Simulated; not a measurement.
# Al, first-principles data

Al (fcc (Cu type), Fm-3m), a = b = c = 3.975 Å, α = β = γ = 90.00°; the cell used has 1 atom.

Space group Fm-3m (No. 225), fcc (Cu type); conventional cell a = b = c = 3.9749 Å, α = β = γ = 90.00°.

Method: plane-wave PAW r²SCAN+D4. Geometry: relaxed at this level of theory. Other levels are named where they apply.

Cell and energy:

- Volume per atom: 15.70 Å³
- Density: 2.85 g/cm³

Electronic structure:

- Electronic character: metallic (no gap)
- Density of states at the Fermi level: 0.34 states/eV per atom (mean over ±0.08 eV)

Mechanics:

Bulk modulus (Birch–Murnaghan fit): 95.2 GPa
Pressure derivative B′: 4.6
Elastic constants (relaxed ions, GPa): C11 = 148, C12 = 70.2, C44 = 48.9
Mechanical stability: stable (all eigenvalues of C positive)
Hill bulk and shear moduli: 96.0 and 44.5 GPa
Young's modulus: 116 GPa
Poisson's ratio: 0.30
Debye temperature from the elastic constants: 525 K

Measured values beside these (the calculation is for a static lattice, so differences also hold thermal and zero-point effects unless the basis says static lattice):

| quantity | measured | r²SCAN+D4 | basis and source |
|---|---|---|---|
| a (Å) | 4.018 | 3.975 | static lattice; 0 K; static lattice: zero-point anharmonic expansion removed; as given in Daniel Mejia-Rodriguez, S. B. Trickey, Physical review. B. (2018), arXiv:1807.09216 |
| B₀ (GPa) | 80.8 | 95.2 | static lattice; 0 K; corrected for temperature and zero-point phonon effects; as given in H. Levämäki, M. P. J. Punkkinen, K. Kokko et al., Physical Review B (2014), arXiv:1402.3671 |
| C11 (GPa) | 114 | 148 | 0 K or low temperature; 0 K; low-temperature values given for 0 K; zero-point effects included; as given in Changle Li, Song Lu, Levente Vitos, Scripta Materialia (2021), arXiv:2102.01972 |
| C12 (GPa) | 61.9 | 70.2 | 0 K or low temperature; 0 K; low-temperature values given for 0 K; zero-point effects included; as given in Changle Li, Song Lu, Levente Vitos, Scripta Materialia (2021), arXiv:2102.01972 |
| C44 (GPa) | 31.6 | 48.9 | 0 K or low temperature; 0 K; low-temperature values given for 0 K; zero-point effects included; as given in Changle Li, Song Lu, Levente Vitos, Scripta Materialia (2021), arXiv:2102.01972 |

Symmetry was held in the r²SCAN+D4 relaxation. The pairwise dispersion correction was not fitted to metals. As this level gives no gap, shear constants depend on the k-mesh and smearing (Fermi–Dirac, 0.1 eV here).

Potentials: the earlier of the program's two PAW sets. The files were generated under PBE; for other functionals the program regenerates the frozen cores, and for LDA and PBEsol the local potential too.
